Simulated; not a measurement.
Rock-salt CaTe, treated with r²SCAN (plane waves, PAW).

Numerical settings: plane-wave cutoff 560 eV, 10×10×10 k mesh, Fermi–Dirac smearing 0.01 eV, scalar-relativistic PAW data made under PBE.

Energies at three volumes about the minimum:

```json
[
 {"V (Å³/atom)": "31.812", "E − E_lowest (meV/atom)": "1.69"},
 {"V (Å³/atom)": "32.461", "E − E_lowest (meV/atom)": "0.00"},
 {"V (Å³/atom)": "33.110", "E − E_lowest (meV/atom)": "1.56"}
]
```

### Question
Fit a parabola by hand: where is the minimum, what lattice constant follows, and what is the bulk modulus?

### Answer
Slopes: (0.00 − 1.69)/(32.461 − 31.812) = -2.604 and (1.56 − 0.00)/(33.110 − 32.461) = 2.404 meV/Å³. Curvature E″ = 2 × (2.404 − (-2.604))/(33.110 − 31.812) = 7.716 meV/Å⁶. From the middle of the first interval, the slope vanishes at V0 = 32.1365 − (-2.604)/7.716 = 32.474 Å³/atom. B = V0 E″ = 32.474 × 7.716 meV/Å³ × 0.1602 GPa per meV/Å³ = 40.1 GPa. With 8 atoms in the cube, a = (8 × 32.474)^(1/3) = 6.381 Å. The full Birch–Murnaghan fit to all volumes gives V0 = 32.463 Å³/atom and B0 = 40.0 GPa.

Measured, for comparison: bulk modulus 41.8 GPa (temperature not stated, no zero-point or thermal correction; as tabulated in Roshan et al. (2021), arXiv:2110.13857); lattice constant a 6.348 Å (room temperature, no zero-point or thermal correction; as tabulated in Lucero et al. (2012), arXiv:1111.4515). Computed less measured: bulk modulus -4.3 % (against room or unstated temperature, where such soft solids are markedly softer).

The program is a code for electronic structure.
